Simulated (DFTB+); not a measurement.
DFTB+ input (SCC-DFTB): The folder sk holds the Slater-Koster set scc that CP2K ships.

```
Geometry = xyzFormat {
9

C      0.00080378    -0.02177211     0.41324146
C     -0.00024699    -0.78565312    -0.85206570
C     -0.00289049     0.75882242    -0.86330175
C      0.00340449    -0.09814573     1.74489492
H     -0.90817693    -1.28775662    -1.19152984
H      0.90811688    -1.28467239    -1.19490016
H      0.90395000     1.25679477    -1.21086112
H     -0.91270055     1.25370994    -1.20749014
H      0.00238584     0.94241549     2.14816769
}
Driver = GeometryOptimization {
  Optimizer = Rational {}
  MaxSteps = 500
  OutputPrefix = "geo_end"
  Convergence { GradElem = 1e-5 }
}
Hamiltonian = DFTB {
  SCC = Yes
  SCCTolerance = 1e-8
  MaxSCCIterations = 300
  Charge = -1
  SlaterKosterFiles = Type2FileNames {
    Prefix = "sk/"
    Separator = ""
    Suffix = ".spl"
    LowerCaseTypeName = Yes
  }
  MaxAngularMomentum {
    C = "p"
    H = "s"
  }
  Filling = Fermi { Temperature [K] = 0 }
}
ParserOptions { ParserVersion = 14 }
```

Output:

```
|===============================================================================
|
|  DFTB+ development version
|
|  Copyright (C) 2006 - 2025  DFTB+ developers group
|
|===============================================================================
|
|  When publishing results obtained with DFTB+, please cite the following
|  reference:
|
|    Recent Developments in DFTB+, a Software Package for Efficient Atomistic
|    Quantum Mechanical Simulations, J. Phys. Chem. A 129, 5373−5390 (2025).
|    [https://doi.org/10.1021/acs.jpca.5c01146]
|
|  You should also cite additional publications crediting the parametrization
|  data you use. Please consult the documentation of the SK-files for the
|  references.
|
|===============================================================================

Reading input file 'dftb_in.hsd'
Parser version: 14

--------------------------------------------------------------------------------
Reading SK-files:
./sk/cc.spl
./sk/ch.spl
./sk/hh.spl
Done.

Processed input in HSD format written to 'dftb_pin.hsd'

Starting initialization...
--------------------------------------------------------------------------------
WARNING!
-> Dipole printed for a charged system : origin dependent quantity
Mode:                        Geometry optimisation relaxation
Self consistent charges:     Yes
SCC-tolerance:                 0.100000E-07
Max. scc iterations:                    300
Shell resolved Hubbard:      No
Spin polarisation:           No
Nr. of up electrons:            11.000000
Nr. of down electrons:          11.000000
Periodic boundaries:         No
Electronic solver:           Relatively robust
Mixer:                       Broyden mixer
Mixing parameter:                  0.200000
Nr. of chrg. vec. in memory:            300
Max. SCC-cycles:                        300
Max. nr. of geometry steps:             500
Electronic temperature:              0.100000E-07 H      0.272114E-06 eV
Initial charges:             Set automatically (system chrg:  -0.100E+01)
Included shells:             C:  s, p
                             H:  s
Extra options:
                             Mulliken analysis
Force type                   original

[...]

********************************************************************************
 iSCC Total electronic   Diff electronic      SCC error
    5   -0.87963424E+01   -0.35527137E-14    0.44377568E-09
********************************************************************************

 Total charge:    -1.00000000

 Atomic gross charges (e)
 Atom           Charge
    1       0.00166736
    2      -0.16420643
    3      -0.17867628
    4      -0.65765326
    5       0.00077900
    6       0.00077900
    7       0.00287676
    8       0.00287676
    9      -0.00844291

Nr. of electrons (up):     22.00000000
Atom populations (up)
 Atom       Population
    1       3.99833264
    2       4.16420643
    3       4.17867628
    4       4.65765326
    5       0.99922100
    6       0.99922100
    7       0.99712324
    8       0.99712324
    9       1.00844291

l-shell populations (up)
 Atom Sh.   l       Population
    1   1   0       1.16196448
    1   2   1       2.83636816
    2   1   0       1.21322101
    2   2   1       2.95098542
    3   1   0       1.21612124
    3   2   1       2.96255504
    4   1   0       1.50039900
    4   2   1       3.15725427
    5   1   0       0.99922100
    6   1   0       0.99922100
    7   1   0       0.99712324
    8   1   0       0.99712324
    9   1   0       1.00844291

Orbital populations (up)
 Atom Sh.   l   m       Population  Label
    1   1   0   0       1.16196448  s
    1   2   1  -1       0.93386719  p_y
    1   2   1   0       0.78983176  p_z
    1   2   1   1       1.11266921  p_x
    2   1   0   0       1.21322101  s
    2   2   1  -1       0.89931635  p_y
    2   2   1   0       1.15602635  p_z
    2   2   1   1       0.89564272  p_x
    3   1   0   0       1.21612124  s
    3   2   1  -1       0.90620934  p_y
    3   2   1   0       1.16039106  p_z
    3   2   1   1       0.89595463  p_x
    4   1   0   0       1.50039900  s
    4   2   1  -1       1.23924597  p_y
    4   2   1   0       1.05079137  p_z
    4   2   1   1       0.86721693  p_x
    5   1   0   0       0.99922100  s
    6   1   0   0       0.99922100  s
    7   1   0   0       0.99712324  s
    8   1   0   0       0.99712324  s
    9   1   0   0       1.00844291  s

Fermi level:                         0.1700126004 H            4.6263 eV
Band energy:                        -3.0080735319 H          -81.8538 eV
TS:                                  0.0000000000 H            0.0000 eV
Band free energy (E-TS):            -3.0080735319 H          -81.8538 eV
Extrapolated E(0K):                 -3.0080735319 H          -81.8538 eV
Input / Output electrons (q):     22.0000000000     22.0000000000

Energy H0:                          -8.9507739316 H         -243.5630 eV
Energy SCC:                          0.1544314974 H            4.2023 eV
Total Electronic energy:            -8.7963424342 H         -239.3607 eV
Repulsive energy:                    0.1824359622 H            4.9643 eV
Total energy:                       -8.6139064720 H         -234.3963 eV
Extrapolated to 0:                  -8.6139064720 H         -234.3963 eV
Total Mermin free energy:           -8.6139064720 H         -234.3963 eV
Force related energy:               -8.6139064720 H         -234.3963 eV

Non-constrained calculation

SCC converged

Full geometry written in geo_end.{xyz|gen}

Warning: dipole moment is not defined absolutely!
Dipole moment:   -0.00334653    0.11732139   -1.69585150 au
Dipole moment:   -0.00850603    0.29820126   -4.31042490 Debye

Geometry converged
```

The dipole moment of an ion depends on the origin.
